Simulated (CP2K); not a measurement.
# N2 (nitrogen): B3LYP/6-31G(d) (spherical functions)

Aim: the vertical ionisation energy of N2 (nitrogen) at B3LYP/6-31G* (spherical functions), from 2 runs. 

Program for the calculation: CP2K 2026.2.

4 further runs of the same task are left out: 2 that didn't finish, 2 set aside as unsound or not needed.

**Experimental background.**

From NIST CCCBDB, for the gas: vertical ionisation energy 15.58 eV.

The runs below are set against these values where they give the same quantity.

## 1. The molecule

N2 has 2 atoms, charge 0, and is taken as a singlet. As SMILES, `N#N`. The shape is that of a PBE0-D4/def2-TZVP optimisation.

Bond lengths: N1–N2 1.090 Å.

## 2. A single-point energy at B3LYP/6-31G(d) (spherical functions)

The input, mol.inp:

```
&GLOBAL
  PROJECT mol
  RUN_TYPE ENERGY
  PRINT_LEVEL MEDIUM
&END GLOBAL

&FORCE_EVAL
  METHOD Quickstep
  &DFT
    BASIS_SET_FILE_NAME ./6_31gs.basis
    POTENTIAL_FILE_NAME POTENTIAL
    &QS
      METHOD GAPW
      EPS_DEFAULT 1.0E-10
    &END QS
    &MGRID
      CUTOFF 280
      REL_CUTOFF 50
      NGRIDS 4
    &END MGRID
    &POISSON
      PERIODIC NONE
      POISSON_SOLVER MULTIPOLE
    &END POISSON
    &SCF
      SCF_GUESS ATOMIC
      EPS_SCF 1.0E-07
      MAX_SCF 100
      ADDED_MOS 3
      &DIAGONALIZATION
        ALGORITHM STANDARD
      &END DIAGONALIZATION
      &MIXING
        METHOD DIRECT_P_MIXING
        ALPHA 0.4
      &END MIXING
    &END SCF
    &XC
      &XC_FUNCTIONAL
        &HYB_GGA_XC_B3LYP
        &END HYB_GGA_XC_B3LYP
      &END XC_FUNCTIONAL
      &HF
        FRACTION 0.2
        &SCREENING
          EPS_SCHWARZ 1.0E-10
        &END SCREENING
        &MEMORY
          MAX_MEMORY 1050
        &END MEMORY
      &END HF
    &END XC
    &PRINT
      &MOMENTS
        PERIODIC F
        REFERENCE COM
        MAX_MOMENT 1
      &END MOMENTS
      &MO ON
        ENERGIES T
        OCCUPATION_NUMBERS T
        NDIGITS 6
        &EACH
          QS_SCF 0
        &END EACH
        ADD_LAST NUMERIC
      &END MO
      &LOWDIN ON
      &END LOWDIN
      &HIRSHFELD OFF
      &END HIRSHFELD
    &END PRINT
  &END DFT
  &SUBSYS
    &CELL
      ABC 7.9 7.3 7.5
      PERIODIC NONE
    &END CELL
    &COORD
      UNIT bohr
      N      0.8796675    -0.2840258     0.4531563
      N     -0.8796675     0.2840258    -0.4531563
    &END COORD
    &TOPOLOGY
      &CENTER_COORDINATES
      &END CENTER_COORDINATES
    &END TOPOLOGY
    &KIND N
      BASIS_SET 6-31Gs
      POTENTIAL ALL
      LEBEDEV_GRID 194
      RADIAL_GRID 100
    &END KIND
  &END SUBSYS
&END FORCE_EVAL
```

On the command line:

```
$ OMP_NUM_THREADS=1 cp2k.psmp -i mol.inp > mol.out 2>&1
```

The log of the run:

```text
CP2K| version string:                                       CP2K version 2026.2
[...]
 GLOBAL| Method name                                                        CP2K
[...]
 GLOBAL| Run type                                                         ENERGY
[...]
 DFT| Spin restricted Kohn-Sham (RKS) calculation                            RKS
 DFT| Multiplicity                                                             1
[...]
 DFT| Charge                                                                   0
[...]
 FUNCTIONAL| HYB_GGA_XC_B3LYP:
[...]
 QS| Method:                                                                GAPW
[...]
 QS| Density cutoff [a.u.]:                                                140.0
[...]
 QS| Relative density cutoff [a.u.]:                                        25.0
[...]
                             - Atoms:                                          2
[...]
                             - Spherical basis functions:                     28
[...]
 Number of electrons:                                                         14
[...]
     1 P_Mix/Diag. 0.40E+00    0.7     0.37243558      -109.7536575684 -1.10E+02
[...]
    10 DIIS/Diag.  0.90E-07    0.6     0.00000010      -109.5199331246 -3.64E-11
  *** SCF run converged in    10 steps ***
[...]
  Overlap energy of the core charge distribution:               0.00001139419211
  Self energy of the core charge distribution:                -95.59915348636920
  Core Hamiltonian energy:                                    -15.02368193773904
  Hartree energy:                                              21.82391716402276
  Exchange-correlation energy:                                 -4.10657106061143
  Hartree-Fock Exchange energy:                                -2.62558379950018
[...]
                     Mulliken Population Analysis
 #  Atom  Element  Kind  Atomic population                           Net charge
       1     N        1          7.000000                              0.000000
       2     N        1          7.000000                             -0.000000
 # Total charge                             14.000000                  0.000000
[...]
  Dipole moment [Debye]
    X= -0.1161722E-10 Y=  0.3617682E-11 Z= -0.6195775E-11  Total=      0.0000000
 ENERGY| Total FORCE_EVAL ( QS ) energy [hartree]           -109.519933124609807
[...]
```

Wall time 7.8 s (1 thread of Intel Xeon Platinum 8488C (Sapphire Rapids), shared host); peak memory 0.36 GiB.

## 3. The doublet cation at the same level

The input, job.inp:

```
&FORCE_EVAL
 METHOD Quickstep
 &DFT
  BASIS_SET_FILE_NAME ./6_31gs.basis
  POTENTIAL_FILE_NAME POTENTIAL
  CHARGE 1
  MULTIPLICITY 2
  UKS T
  &QS
   METHOD GAPW
   EPS_DEFAULT 1.0E-10
  &END QS
  ! real-space grids
  &MGRID
   CUTOFF 280
   REL_CUTOFF 50
   NGRIDS 4
  &END MGRID
  ! isolated system
  &POISSON
   PERIODIC NONE
   POISSON_SOLVER MULTIPOLE
  &END POISSON
  ! SCF settings
  &SCF
   SCF_GUESS ATOMIC
   EPS_SCF 1.0E-06
   MAX_SCF 30
   &OT
    MINIMIZER CG
    PRECONDITIONER FULL_ALL
   &END OT
   &OUTER_SCF
    EPS_SCF 1.0E-06
    MAX_SCF 10
   &END OUTER_SCF
  &END SCF
  ! exchange and correlation
  &XC
   &XC_FUNCTIONAL
    &HYB_GGA_XC_B3LYP
    &END HYB_GGA_XC_B3LYP
   &END XC_FUNCTIONAL
   &HF
    FRACTION 0.2
    &SCREENING
     EPS_SCHWARZ 1.0E-10
    &END SCREENING
    &MEMORY
     MAX_MEMORY 1050
    &END MEMORY
   &END HF
  &END XC
  ! extra output
  &PRINT
   &MOMENTS
    PERIODIC F
    REFERENCE COM
    MAX_MOMENT 1
   &END MOMENTS
   &MO_CUBES
    NLUMO 3
    NHOMO -1
    WRITE_CUBE F
   &END MO_CUBES
   &LOWDIN ON
   &END LOWDIN
   &HIRSHFELD OFF
   &END HIRSHFELD
  &END PRINT
 &END DFT
 ! atoms, cell and kinds
 &SUBSYS
  ! box in angstrom
  &CELL
   ABC 7.9 7.3 7.5
   PERIODIC NONE
  &END CELL
  &COORD
   N      4.415500     3.499700     3.989800
   N      3.484500     3.800300     3.510200
  &END COORD
  &KIND N
   BASIS_SET 6-31Gs
   POTENTIAL ALL
   LEBEDEV_GRID 194
   RADIAL_GRID 100
  &END KIND
 &END SUBSYS
&END FORCE_EVAL

&GLOBAL
 PROJECT_NAME job
 RUN_TYPE ENERGY
 PRINT_LEVEL MEDIUM
&END GLOBAL
```

On the command line:

```
$ OMP_NUM_THREADS=1 cp2k.psmp job.inp > job.out
```

The log of the run:

```text
CP2K| version string:                                       CP2K version 2026.2
[...]
 GLOBAL| Method name                                                        CP2K
[...]
 GLOBAL| Run type                                                         ENERGY
[...]
 DFT| Spin unrestricted (spin-polarized) Kohn-Sham calculation               UKS
 DFT| Multiplicity                                                             2
[...]
 DFT| Charge                                                                   1
[...]
 FUNCTIONAL| HYB_GGA_XC_B3LYP:
[...]
 QS| Method:                                                                GAPW
[...]
 QS| Density cutoff [a.u.]:                                                140.0
[...]
 QS| Relative density cutoff [a.u.]:                                        25.0
[...]
                             - Atoms:                                          2
[...]
                             - Spherical basis functions:                     28
[...]
 Number of electrons:                                                          7
[...]
     1 OT CG       0.15E+00    1.2     0.26196795      -103.2951090881 -1.03E+02
[...]
    16 OT CG       0.17E+00    1.0     0.00000031      -108.9419882989 -4.02E-11
  *** SCF run converged in    16 steps ***
[...]
  Overlap energy of the core charge distribution:               0.00001139418159
  Self energy of the core charge distribution:                -95.59915348636920
  Core Hamiltonian energy:                                    -15.60583256288454
  Hartree energy:                                              22.56466005270110
  Exchange-correlation energy:                                 -3.76069141154914
  Hartree-Fock Exchange energy:                                -2.53639201102287
[...]
                     Mulliken Population Analysis
 #  Atom  Element  Kind  Atomic population (alpha,beta) Net charge  Spin moment
       1     N        1         3.499998     3.000002     0.500000     0.499996
       2     N        1         3.500002     2.999998     0.500000     0.500004
 # Total charge and spin        7.000000     6.000000     1.000000     1.000000
[...]
  Dipole moment [Debye]
    X= -0.2352757E-05 Y=  0.7428969E-05 Z= -0.1102037E-04  Total=      0.0000135
[...]
 HOMO - LUMO gap [eV] :    4.149848
 ENERGY| Total FORCE_EVAL ( QS ) energy [hartree]           -108.941988298924642
[...]
```

Wall time 76 s (1 thread of Intel Xeon Platinum 8488C (Sapphire Rapids), shared host); peak memory 0.41 GiB.

## 4. Outcome

At B3LYP/6-31G* (spherical functions):

| quantity | value |
| --- | --- |
| singlet N2: total energy | -109.51993 Eh |
| singlet N2: dipole moment | 0.00 D |
| singlet N2: HOMO energy | -11.58 eV |
| singlet N2: LUMO energy | -0.40 eV |
| singlet N2: HOMO–LUMO gap | 11.18 eV |
| doublet cation: total energy | -108.94199 Eh |
| doublet cation: HOMO energy (highest over α and β) | -24.01 eV |
| doublet cation: LUMO energy (lowest over α and β) | -19.86 eV |
| doublet cation: ⟨S²⟩ | 0.753 |
| vertical ionisation energy (to the doublet cation) | 15.727 eV |

Removing an electron at fixed nuclei costs 15.73 eV (1517 kJ/mol). −ε(HOMO) before ionisation, 11.58 eV, is 4.15 eV below this ionisation energy. The measured vertical value is 15.58 eV (NIST CCCBDB): this level is 0.15 eV (0.9 %) too high.
